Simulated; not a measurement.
# AlSiH (triplet): inputs that go wrong at scale of all distances = 1.307

3 inputs are run for AlSiH (triplet) as typed; the log has to tell whether the result can be used and what must change.

Program: an electronic-structure code, Gaussian basis. Level of theory: the settings change from run to run. These are calculated values, not measurements.

9 further runs of the same task are left out: 2 for a mislabelled method, 5 that didn't finish, 2 set aside as unsound or not needed.

**1. What is computed**

The geometry derives from a PBE0/def2-TZVP stationary point (not a proven minimum). All distances are scaled together.

3 atoms, charge 0, spin multiplicity 3.

Atoms are counted from 1 here; the program's logs count them from 0.

No contacts short enough for the rule that draws bonds.

**2. Attempt 1**

Input file in.yaml:

```yaml
crystal:
  periodic: [false, false, false]
  atoms:
    - {symbol: Si, position_ang: [0.000000, 0.000000, 2.729800]}
    - {symbol: Al, position_ang: [0.000000, 0.000000, -0.320041]}
    - {symbol: H, position_ang: [0.000000, 0.000000, -2.409759]}
basis:
  gaussian: {orbitals: 6-31G}
magnetization: {spin_polarized: false, initial_magnetization: 2}
correlation: {method: fic_mrcisd_q, electrons: outside_noble_gas, active_space: {window: {electrons: 2, orbitals: 3}, states: [{multiplicity: 3, weights: [1, 1, 1, 1]}]}}
```

Started as:

```console
> dft run in.yaml --threads 1 --pin off --events-out ev --progress --plain --max-ram 2393MiB
```

The program printed:

```text
Functional definition: HF
  name "HF"
  cite "Fock, Z. Phys. 61, 126 (1930) doi:10.1007/BF01340294"
  parent pbe
  exchange = exact_x
  correlation = 0
548 factors; integrals over basis functions are off by at most 5.9e-8 eV
mean field evaluation 1: about -14455.3135 eV, gradient 6.7e0 eV
mean field evaluation 2: about -14455.3148 eV, gradient 6.7e0 eV
mean field evaluation 4: about -14456.0138 eV, gradient 9.3e-1 eV
mean field evaluation 8: about -14456.0381 eV, gradient 2.2e-4 eV
mean field evaluation 16: about -14452.8044 eV, gradient 2.2e-1 eV
mean field evaluation 32: about -14455.0698 eV, gradient 6.7e-1 eV
mean field evaluation 64: about -14454.9735 eV, gradient 5.9e-5 eV
mean field -14456.03808112 eV, -531.2496008265 hartree, gradient 1.9e-6 eV, S^2 2.000000; 10 other end points of the search recorded, 0 dependent functions left out
reference -14456.03808112 eV, -531.2496008265 hartree; 15, 13 occupied and 13, 15 virtual orbitals, 548 factors
Error: 4 states are sought, and the space of determinants holds 3 states of this symmetry and spin
```

It took 0.63 s on 1 thread of Arm Neoverse V1, shared host.

**Diagnosis.** The run stopped with an error. It says: «4 states are sought, and the space of determinants holds 3 states of this symmetry and spin». Cure: ask for fewer states or enlarge the space.

**3. Attempt 2**

Input file in.yaml:

```yaml
crystal:
  periodic: [false, false, false]
  atoms:
    - {symbol: Si, position_ang: [0.000000, 0.000000, 2.729800]}
    - {symbol: Al, position_ang: [0.000000, 0.000000, -0.320041]}
    - {symbol: H, position_ang: [0.000000, 0.000000, -2.409759]}
basis:
  gaussian: {orbitals: 6-31G}
magnetization: {spin_polarized: false, initial_magnetization: 2}
correlation: {method: fic_mrcisd_q, electrons: all}
scf: {lower_state_search: full}
output: {forces: true}
```

Same command.

The program printed:

```text
Error: this correlation method needs an active space: name one as the reference
```

It took 0.03 s on 1 thread of Arm Neoverse V1, shared host.

**Diagnosis.** The run was refused. This method needs an active space and has none. Fix: add an active_space block.

**4. Attempt 3**

Input file in.yaml:

```yaml
crystal:
  periodic: [false, false, false]
  atoms:
    - {symbol: Si, position_ang: [0.000000, 0.000000, 2.729800]}
    - {symbol: Al, position_ang: [0.000000, 0.000000, -0.320041]}
    - {symbol: H, position_ang: [0.000000, 0.000000, -2.409759]}
basis:
  gaussian: {orbitals: def2-SVP}
magnetization: {spin_polarized: false, initial_magnetization: 2}
correlation: {method: fic_mrcisd_q, electrons: outside_noble_gas, active_space: {window: {electrons: 8, orbitals: 2}}}
scf: {lower_state_search: full}
```

Launched as before.

The program printed:

```text
Functional definition: HF
  name "HF"
  cite "Fock, Z. Phys. 61, 126 (1930) doi:10.1007/BF01340294"
  parent pbe
  exchange = exact_x
  correlation = 0
375 factors; integrals over basis functions are off by at most 1.6e-3 eV
mean field evaluation 1: about -14451.5797 eV, gradient 7.1e0 eV
mean field evaluation 2: about -14451.5834 eV, gradient 7.1e0 eV
mean field evaluation 4: about -14452.2876 eV, gradient 1.0e0 eV
mean field evaluation 8: about -14452.3115 eV, gradient 4.4e-2 eV
mean field evaluation 16: about -14446.7977 eV, gradient 1.2e1 eV
mean field evaluation 32: about -14450.6117 eV, gradient 6.3e0 eV
mean field evaluation 64: about -14452.2260 eV, gradient 1.2e0 eV
mean field evaluation 96: about -14450.2860 eV, gradient 1.8e0 eV
mean field evaluation 128: about -14441.3032 eV, gradient 3.3e1 eV
mean field evaluation 160: about -14451.1869 eV, gradient 1.0e0 eV
mean field evaluation 192: about -14451.2721 eV, gradient 2.4e-3 eV
mean field -14452.31157136 eV, -531.1126541189 hartree, gradient 9.7e-7 eV, S^2 2.000000; 16 other end points of the search recorded, 0 dependent functions left out
reference -14452.31157136 eV, -531.1126541189 hartree; 15, 13 occupied and 26, 28 virtual orbitals, 375 factors
Error: 8 electrons in 2 orbitals form no window around the highest filled level of the reference
```

It took 1.3 s on 1 thread of Arm Neoverse V1, shared host.

**Diagnosis.** The run stopped with an error. The active window can't be built from these electrons and orbitals. Cure: choose counts that fit the spin, the electrons and the basis.

**5. How the runs ended**

```csv
attempt,level,ended,cause,time
1,"MRCISD+Q(2,3)/6-31G",stopped by an error,"4 states are sought, and the space of determinants holds 3 states of this symmetry and spin",0.63 s
2,'fic_mrcisd_q'/6-31G,refused,this method needs an active space and has none,0.03 s
3,"MRCISD+Q(8,2)/def2-SVP",stopped by an error,the active window can't be built from these electrons and orbitals,1.3 s
```

2 stopped by an error, 1 refused.
